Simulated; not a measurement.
# CH₃Si (doublet): correlated methods under varied settings at a displaced geometry (v2)

What do other methods and options give for CH₃Si (doublet) at this geometry, and how long do they take?

Program: an electronic-structure code, Gaussian basis. Level of theory: the settings change from run to run. These are calculated values, not measurements.

21 further runs of the same task are left out: 7 that didn't finish, 14 set aside as unsound or not needed.

## Step 1: The geometry

The geometry is a PBE0/def2-TZVP stationary point (not a proven minimum) with its atoms shifted at random (size 0.100 Å).

5 atoms, charge 0, spin multiplicity 2.

Atoms are counted from 1 here; the program's logs count them from 0.

Bond lengths: Si1–C2 1.702 Å, Si1–H3 1.482 Å, C2–H4 1.016 Å, C2–H5 1.226 Å. Angles: C2–Si1–H3 121.3°, Si1–C2–H4 120.6°, Si1–C2–H5 122.9°, H4–C2–H5 113.6°.

## Step 2: CCSD on UHF/6-31G

File in.yaml:

```yaml
crystal:
  periodic: [false, false, false]
  atoms:
    - {symbol: Si, position_ang: [0.050637, -0.086630, 0.554883]}
    - {symbol: C, position_ang: [-0.114237, 0.098889, -1.128877]}
    - {symbol: H, position_ang: [-0.037617, 1.076663, 1.469096]}
    - {symbol: H, position_ang: [0.045492, 1.001655, -1.567259]}
    - {symbol: H, position_ang: [-0.057567, -0.842808, -1.911434]}
basis:
  gaussian: {orbitals: 6-31G}
magnetization: {spin_polarized: true, initial_magnetization: 1}
correlation: {method: ccsd, electrons: valence}
```

Run with:

```sh
> dft run in.yaml --threads 1 --pin off --events-out ev --progress --plain --max-ram 2393MiB
```

Output, cut to the lines that bear on the results:

```text
Functional definition: HF
  name "HF"
  cite "Fock, Z. Phys. 61, 126 (1930) doi:10.1007/BF01340294"
  parent pbe
[...]
363 factors; integrals over basis functions are off by at most 2.7e-4 eV
[...]
mean field -8935.44532809 eV, -328.3715591450 hartree, gradient 2.7e-6 eV, S^2 1.256945; 11 other end points of the search recorded, 0 dependent functions left out
determinant -8935.44532809 eV, -328.3715591450 hartree, with singles and doubles -8939.68518431 eV, -328.5273709870 hartree
determinant -8935.05801051 eV, -328.3573254863 hartree, with singles and doubles -8939.65062251 eV, -328.5261008643 hartree
determinant -8934.22526729 eV, -328.3267227376 hartree, with singles and doubles -8938.02634395 eV, -328.4664097282 hartree
determinant -8932.89070204 eV, -328.2776783691 hartree, with singles and doubles -8936.49120810 eV, -328.4099945263 hartree
determinant -8935.44532809 eV, -328.3715591450 hartree, with singles and doubles -8939.70194241 eV, -328.5279868359 hartree
determinant -8935.05801051 eV, -328.3573254863 hartree, with singles and doubles -8939.68135515 eV, -328.5272302682 hartree
determinant -8935.02994654 eV, -328.3562941544 hartree, with singles and doubles -8939.69469076 eV, -328.5277203426 hartree
determinant -8935.02994654 eV, -328.3562941544 hartree, with singles and doubles -8939.69841132 eV, -328.5278570709 hartree
6 core orbitals not correlated: weight in the atoms' cores, before any rotation towards them, 1.000 or more for the frozen orbitals, at most 0.000 for the correlated occupied ones
reference -8935.44532809 eV, -328.3715591450 hartree; 6, 5 occupied and 16, 17 virtual orbitals, 363 factors
second order -3.17422773 eV of doubles, -0.00000000 eV of singles
cycle   1  -4.25661023 eV  change    4.1e-6 eV  update   3.8e-6
cycle   2  -4.25660255 eV  change    7.7e-6 eV  update   3.0e-6
Total energy: -8939.70193064 eV, -328.5279864035 hartree
```

Run time: 2 s. Hardware: 1 thread of Arm Neoverse V1, shared host.

From the report: ⟨S²⟩ of the determinant 1.257 (pure doublet: 0.75); correlation -4.2566 eV; T1 0.073; largest double amplitude 0.19. The determinant is far from a pure spin state, so its energy mixes those of several spin states (harmless only where they are near-degenerate, as at dissociation).

## Step 3: CISD/STO-3G

in.yaml: that of step 2 with these lines changed.

```diff
@@ -9,4 +9,6 @@
 basis:
-  gaussian: {orbitals: 6-31G}
-magnetization: {spin_polarized: true, initial_magnetization: 1}
-correlation: {method: ccsd, electrons: valence}
+  gaussian: {orbitals: STO-3G}
+magnetization: {spin_polarized: false, initial_magnetization: 1}
+correlation: {active_space: {ras: {orbitals: [11, 1, 5], electrons: 23, max_holes: 2, max_particles: 2}, fixed_orbitals: true}}
+scf: {lower_state_search: full}
+output: {forces: true}
```

Same command.

Output, cut to the lines that bear on the results:

```text
Functional definition: HF
  name "HF"
  cite "Fock, Z. Phys. 61, 126 (1930) doi:10.1007/BF01340294"
  parent pbe
[...]
199 factors; integrals over basis functions are off by at most 2.3e-5 eV
[...]
mean field -8831.95682928 eV, -324.5684269606 hartree, gradient 2.2e-6 eV, S^2 0.750000; 7 other end points of the search recorded, 0 dependent functions left out
reference -8831.95682928 eV, -324.5684269606 hartree; 12, 11 occupied and 5, 6 virtual orbitals, 199 factors
state -8835.75528383 eV, -324.7080175906 hartree
[...]
Total energy: -8835.75528383 eV, -324.7080175906 hartree
Atom 0 at     0.050637    -0.086630     0.554883 Å, force    -0.138358    -0.207476     0.593269 eV/Å
Atom 1 at    -0.114237     0.098889    -1.128877 Å, force    -0.020133    -6.307757    -0.271468 eV/Å
Atom 2 at    -0.037617     1.076663     1.469096 Å, force     0.014000    -0.286379    -0.681933 eV/Å
Atom 3 at     0.045492     1.001655    -1.567259 Å, force     0.444223     3.816722    -2.161278 eV/Å
Atom 4 at    -0.057567    -0.842808    -1.911434 Å, force    -0.299732     2.984890     2.521410 eV/Å
Dipole moment:     0.043318    -0.116120     0.195210 e Å
```

Wall time 0.6 s (1 thread of Arm Neoverse V1, shared host).

From the report: 8,157 determinants.

## Step 4: MP2 on UHF/cc-pVDZ

File in.yaml:

```yaml
crystal:
  periodic: [false, false, false]
  atoms:
    - {symbol: Si, position_ang: [0.050637, -0.086630, 0.554883]}
    - {symbol: C, position_ang: [-0.114237, 0.098889, -1.128877]}
    - {symbol: H, position_ang: [-0.037617, 1.076663, 1.469096]}
    - {symbol: H, position_ang: [0.045492, 1.001655, -1.567259]}
    - {symbol: H, position_ang: [-0.057567, -0.842808, -1.911434]}
basis:
  gaussian: {orbitals: cc-pVDZ}
magnetization: {spin_polarized: true, initial_magnetization: 1}
correlation: {method: mp2, electrons: valence}
accuracy: high
scf: {lower_state_search: off}
output: {forces: true}
```

Launched as before.

Output, cut to the lines that bear on the results:

```text
Functional definition: HF
  name "HF"
  cite "Fock, Z. Phys. 61, 126 (1930) doi:10.1007/BF01340294"
  parent pbe
[...]
1035 factors; integrals over basis functions are off by at most 3.8e-9 eV
[...]
mean field -8937.12721467 eV, -328.4333673369 hartree, gradient 7.3e-8 eV, S^2 1.205325; 0 other end points of the search recorded, 0 dependent functions left out
6 core orbitals not correlated: weight in the atoms' cores, before any rotation towards them, 1.000 or more for the frozen orbitals, at most 0.000 for the correlated occupied ones
reference -8937.12721467 eV, -328.4333673369 hartree; 6, 5 occupied and 35, 36 virtual orbitals, 1035 factors
second order -5.44090432 eV of doubles, -0.00000000 eV of singles
[...]
Total energy: -8942.56811900 eV, -328.6333168828 hartree
Atom 0 at     0.050637    -0.086630     0.554883 Å, force    -0.343706    -0.300026    -0.009516 eV/Å
Atom 1 at    -0.114237     0.098889    -1.128877 Å, force     0.235450    -5.721492    -0.749125 eV/Å
Atom 2 at    -0.037617     1.076663     1.469096 Å, force     0.136587     0.191440     0.162926 eV/Å
Atom 3 at     0.045492     1.001655    -1.567259 Å, force     0.226387     3.356955    -1.634563 eV/Å
Atom 4 at    -0.057567    -0.842808    -1.911434 Å, force    -0.254718     2.473123     2.230278 eV/Å
Dipole moment:     0.084147    -0.020931     0.176700 e Å
Checks for a lower state left out: starts, cluster_reference, orbital_swaps, neighbouring_geometries, increment
```

It took 2.2 s on 1 thread of Arm Neoverse V1, shared host.

From the report: ⟨S²⟩ of the determinant 1.205 (pure doublet: 0.75).

## Step 5: MP2 on ROHF/cc-pVDZ

in.yaml: that of step 4 with these lines changed.

```diff
@@ -10,6 +10,4 @@
   gaussian: {orbitals: cc-pVDZ}
-magnetization: {spin_polarized: true, initial_magnetization: 1}
+magnetization: {spin_polarized: false, initial_magnetization: 1}
 correlation: {method: mp2, electrons: valence}
 accuracy: high
-scf: {lower_state_search: off}
-output: {forces: true}
```

Launched as before.

Output, cut to the lines that bear on the results:

```text
Functional definition: HF
  name "HF"
  cite "Fock, Z. Phys. 61, 126 (1930) doi:10.1007/BF01340294"
  parent pbe
[...]
1035 factors; integrals over basis functions are off by at most 3.8e-9 eV
[...]
mean field -8936.82034116 eV, -328.4220899434 hartree, gradient 2.3e-8 eV, S^2 0.750000; 2 other end points of the search recorded, 0 dependent functions left out
[...]
6 core orbitals not correlated: weight in the atoms' cores, before any rotation towards them, 1.000 or more for the frozen orbitals, at most 0.000 for the correlated occupied ones
reference -8936.82034116 eV, -328.4220899434 hartree; 6, 5 occupied and 35, 36 virtual orbitals, 1035 factors
second order -6.09376518 eV of doubles, -0.03423046 eV of singles
Total energy: -8942.94833681 eV, -328.6472896296 hartree
```

It took 2 s on 1 thread of Arm Neoverse V1, shared host.

## Step 6: CISD/6-31G

in.yaml: that of step 5 with these lines changed.

```diff
@@ -9,5 +9,4 @@
 basis:
-  gaussian: {orbitals: cc-pVDZ}
+  gaussian: {orbitals: 6-31G, point_charges: [{charge: -0.50, position_ang: [2.716, 0.811, -0.163]}]}
 magnetization: {spin_polarized: false, initial_magnetization: 1}
-correlation: {method: mp2, electrons: valence}
-accuracy: high
+correlation: {active_space: {ras: {orbitals: [5, 1, 16], electrons: 11, max_holes: 2, max_particles: 2}, fixed_orbitals: true}}
```

Same command.

Output:

```text
Functional definition: HF
  name "HF"
  cite "Fock, Z. Phys. 61, 126 (1930) doi:10.1007/BF01340294"
  parent pbe
  exchange = exact_x
  correlation = 0
363 factors; integrals over basis functions are off by at most 2.7e-4 eV
mean field evaluation 1: about -8933.1051 eV, gradient 2.3e1 eV
mean field evaluation 2: about -8933.1060 eV, gradient 2.3e1 eV
mean field evaluation 4: about -8935.0459 eV, gradient 2.2e0 eV
mean field evaluation 8: about -8935.1027 eV, gradient 5.2e-3 eV
mean field evaluation 16: about -8934.8441 eV, gradient 1.5e0 eV
mean field -8935.10267728 eV, -328.3589669599 hartree, gradient 5.0e-6 eV, S^2 0.750000; 4 other end points of the search recorded, 0 dependent functions left out
reference -8935.10267728 eV, -328.3589669599 hartree; 12, 11 occupied and 16, 17 virtual orbitals, 363 factors
state -8939.39356134 eV, -328.5166540406 hartree
Total energy: -8939.39356134 eV, -328.5166540406 hartree
```

Run time: 0.88 s. Hardware: 1 thread of Arm Neoverse V1, shared host.

From the report: 17,062 determinants.

## Step 7: HF/cc-pVDZ

File in.yaml:

```yaml
crystal:
  periodic: [false, false, false]
  atoms:
    - {symbol: Si, position_ang: [0.050637, -0.086630, 0.554883]}
    - {symbol: C, position_ang: [-0.114237, 0.098889, -1.128877]}
    - {symbol: H, position_ang: [-0.037617, 1.076663, 1.469096]}
    - {symbol: H, position_ang: [0.045492, 1.001655, -1.567259]}
    - {symbol: H, position_ang: [-0.057567, -0.842808, -1.911434]}
basis:
  gaussian: {orbitals: cc-pVDZ}
magnetization: {spin_polarized: true, initial_magnetization: 1}
hamiltonian: {xc: hf}
output: {forces: true, orbitals: {seedname: orbitals}}
```

Launched as before.

Output, cut to the lines that bear on the results:

```text
Functional definition: HF
  name "HF"
  cite "Fock, Z. Phys. 61, 126 (1930) doi:10.1007/BF01340294"
  parent pbe
[...]
445 factors; integrals over basis functions are off by at most 1.4e-3 eV
[...]
mean field -8937.12716136 eV, -328.4333653775 hartree, gradient 1.0e-5 eV, S^2 1.205324; 3 other end points of the search recorded, 0 dependent functions left out
[...]
reference -8937.12716136 eV, -328.4333653775 hartree; 12, 11 occupied and 35, 36 virtual orbitals, 445 factors
Total energy: -8937.12716136 eV, -328.4333653775 hartree
Atom 0 at     0.050637    -0.086630     0.554883 Å, force    -0.104765    -0.530431     1.935609 eV/Å
Atom 1 at    -0.114237     0.098889    -1.128877 Å, force     0.088144    -5.208703    -2.772509 eV/Å
Atom 2 at    -0.037617     1.076663     1.469096 Å, force     0.097130     0.100818     0.007558 eV/Å
Atom 3 at     0.045492     1.001655    -1.567259 Å, force     0.188765     2.897344    -1.579655 eV/Å
Atom 4 at    -0.057567    -0.842808    -1.911434 Å, force    -0.269274     2.740972     2.408997 eV/Å
Dipole moment:     0.060778    -0.016528     0.004559 e Å
```

Run time: 1.3 s. Hardware: 1 thread of Arm Neoverse V1, shared host.

From the report: ⟨S²⟩ of the determinant 1.205 (pure doublet: 0.75).

## Step 8: CASSCF(1,3)/cc-pVDZ

in.yaml: that of step 7 with these lines changed.

```diff
@@ -10,4 +10,3 @@
   gaussian: {orbitals: cc-pVDZ}
-magnetization: {spin_polarized: true, initial_magnetization: 1}
-hamiltonian: {xc: hf}
-output: {forces: true, orbitals: {seedname: orbitals}}
+magnetization: {spin_polarized: false, initial_magnetization: 1}
+correlation: {active_space: {window: {electrons: 1, orbitals: 3}}}
```

Same command.

Output:

```text
Functional definition: HF
  name "HF"
  cite "Fock, Z. Phys. 61, 126 (1930) doi:10.1007/BF01340294"
  parent pbe
  exchange = exact_x
  correlation = 0
445 factors; integrals over basis functions are off by at most 1.4e-3 eV
mean field evaluation 1: about -8934.2669 eV, gradient 2.6e1 eV
mean field evaluation 2: about -8934.3094 eV, gradient 2.6e1 eV
mean field evaluation 4: about -8936.7301 eV, gradient 2.8e0 eV
mean field evaluation 8: about -8936.8192 eV, gradient 2.7e-1 eV
mean field evaluation 16: about -8934.0837 eV, gradient 1.8e1 eV
mean field evaluation 32: about -8936.0874 eV, gradient 1.9e-1 eV
mean field -8936.82029035 eV, -328.4220880760 hartree, gradient 2.0e-6 eV, S^2 0.750000; 2 other end points of the search recorded, 0 dependent functions left out
reference -8936.82029035 eV, -328.4220880760 hartree; 12, 11 occupied and 35, 36 virtual orbitals, 445 factors
state -8936.82029035 eV, -328.4220880760 hartree
Total energy: -8936.82029035 eV, -328.4220880760 hartree
```

Run time: 1.5 s. Hardware: 1 thread of Arm Neoverse V1, shared host.

From the report: 3 determinants; active occupations 1.00, 0.00, 0.00. With so small a space the active step adds no correlation: the energy is the mean field's.

## Step 9: CASSCF(3,4)/def2-SVP

in.yaml: that of step 8 with these lines changed.

```diff
@@ -9,4 +9,6 @@
 basis:
-  gaussian: {orbitals: cc-pVDZ}
+  gaussian: {orbitals: def2-SVP}
 magnetization: {spin_polarized: false, initial_magnetization: 1}
-correlation: {active_space: {window: {electrons: 1, orbitals: 3}}}
+correlation: {active_space: {window: {electrons: 3, orbitals: 4}, states: [{multiplicity: 2, weights: [1, 1, 1]}, {multiplicity: 4, weights: [1]}], root: 2}}
+accuracy: high
+output: {forces: true}
```

Launched as before.

Output, cut to the lines that bear on the results:

```text
Functional definition: HF
  name "HF"
  cite "Fock, Z. Phys. 61, 126 (1930) doi:10.1007/BF01340294"
  parent pbe
[...]
972 factors; integrals over basis functions are off by at most 3.4e-9 eV
[...]
mean field -8933.47551410 eV, -328.2991698160 hartree, gradient 2.1e-8 eV, S^2 0.750000; 2 other end points of the search recorded, 0 dependent functions left out
reference -8933.47551410 eV, -328.2991698160 hartree; 12, 11 occupied and 35, 36 virtual orbitals, 972 factors
state -8934.22403255 eV, -328.3266773615 hartree
state -8932.84154136 eV, -328.2758717474 hartree
state -8930.46447483 eV, -328.1885161638 hartree
state -8932.07384804 eV, -328.2476595383 hartree
[...]
Total energy: -8930.46447483 eV, -328.1885161638 hartree
Atom 0 at     0.050637    -0.086630     0.554883 Å, force     1.320389    -0.304415     5.720297 eV/Å
Atom 1 at    -0.114237     0.098889    -1.128877 Å, force    -1.423322    -5.033518    -6.651302 eV/Å
Atom 2 at    -0.037617     1.076663     1.469096 Å, force    -0.483324    -0.258620     0.016921 eV/Å
Atom 3 at     0.045492     1.001655    -1.567259 Å, force     0.975046     2.733090    -1.473568 eV/Å
Atom 4 at    -0.057567    -0.842808    -1.911434 Å, force    -0.388789     2.863463     2.387651 eV/Å
Dipole moment:    -0.064937     0.028244    -0.221282 e Å
```

It took 2.8 s on 1 thread of Arm Neoverse V1, shared host.

From the report: 24 determinants; active occupations (of the averaged states) 1.29, 1.14, 0.57, 0.01.

## Step 10: CASSCF(3,2)/cc-pVDZ

in.yaml: that of step 9 with these lines changed.

```diff
@@ -9,5 +9,5 @@
 basis:
-  gaussian: {orbitals: def2-SVP}
+  gaussian: {orbitals: cc-pVDZ}
 magnetization: {spin_polarized: false, initial_magnetization: 1}
-correlation: {active_space: {window: {electrons: 3, orbitals: 4}, states: [{multiplicity: 2, weights: [1, 1, 1]}, {multiplicity: 4, weights: [1]}], root: 2}}
+correlation: {active_space: {window: {electrons: 3, orbitals: 2}}}
 accuracy: high
```

Same command.

Output, cut to the lines that bear on the results:

```text
Functional definition: HF
  name "HF"
  cite "Fock, Z. Phys. 61, 126 (1930) doi:10.1007/BF01340294"
  parent pbe
[...]
1035 factors; integrals over basis functions are off by at most 3.8e-9 eV
[...]
mean field -8936.82034116 eV, -328.4220899434 hartree, gradient 2.3e-8 eV, S^2 0.750000; 2 other end points of the search recorded, 0 dependent functions left out
reference -8936.82034116 eV, -328.4220899434 hartree; 12, 11 occupied and 35, 36 virtual orbitals, 1035 factors
state -8936.82034116 eV, -328.4220899434 hartree
[...]
Total energy: -8936.82034116 eV, -328.4220899434 hartree
Atom 0 at     0.050637    -0.086630     0.554883 Å, force    -0.219512    -0.239230     0.105488 eV/Å
Atom 1 at    -0.114237     0.098889    -1.128877 Å, force     0.252131    -5.553558    -1.171920 eV/Å
Atom 2 at    -0.037617     1.076663     1.469096 Å, force     0.057983     0.111396     0.093128 eV/Å
Atom 3 at     0.045492     1.001655    -1.567259 Å, force     0.222206     2.925824    -1.467825 eV/Å
Atom 4 at    -0.057567    -0.842808    -1.911434 Å, force    -0.312809     2.755567     2.441129 eV/Å
Dipole moment:     0.064853    -0.027636     0.176336 e Å
```

It took 3.2 s on 1 thread of Arm Neoverse V1, shared host.

From the report: 2 determinants; active occupations 2.00, 1.00. With so small a space the active step adds no correlation: the energy is the mean field's.

## Step 11: The runs in one table

Where basis and cores are those of an earlier RCCSDT(Q)/cc-pVDZ run (-8944.1166 eV), and the state is the same kind, the miss against it is given.

| level | correlated | functions | energy (eV) | from RCCSDT(Q) (meV) | time |
| --- | --- | --- | --- | --- | --- |
| CCSD on UHF/6-31G | valence | 28 | -8939.7019 |  | 2 s |
| CISD/STO-3G | all | 17 | -8835.7553 |  | 0.6 s |
| MP2 on UHF/cc-pVDZ | valence | 47 | -8942.5681 | 1548.4 | 2.2 s |
| MP2 on ROHF/cc-pVDZ | valence | 47 | -8942.9483 | 1168.2 | 2 s |
| CISD/6-31G (beside a point charge) | valence | 28 | -8939.3936 |  | 0.88 s |
| HF/cc-pVDZ |  | 47 | -8937.1272 | 6989.4 | 1.3 s |
| CASSCF(1,3)/cc-pVDZ |  | 47 | -8936.8203 | 7296.3 | 1.5 s |
| CASSCF(3,4)/def2-SVP (excited root 2 of an average) |  | 47 | -8930.4645 |  | 2.8 s |
| CASSCF(3,2)/cc-pVDZ |  | 47 | -8936.8203 | 7296.2 | 3.2 s |

## Step 12: What came out

| quantity | value |
| --- | --- |
| runs | 9 |
| quickest | CISD/STO-3G, 0.6 s |
| slowest | CASSCF(3,2)/cc-pVDZ, 3.2 s |

**Reading.** Total energies in different bases, with other cores or another treatment of relativity can't be set against each other. CASSCF(3,2)/cc-pVDZ took 5 times as long as CISD/STO-3G; the jobs differ in more than the method. Among the correlated runs with a miss given, it spans +1168 to +1548 meV. Hartree-Fock, CASSCF and CASCI lack dynamic correlation by design.
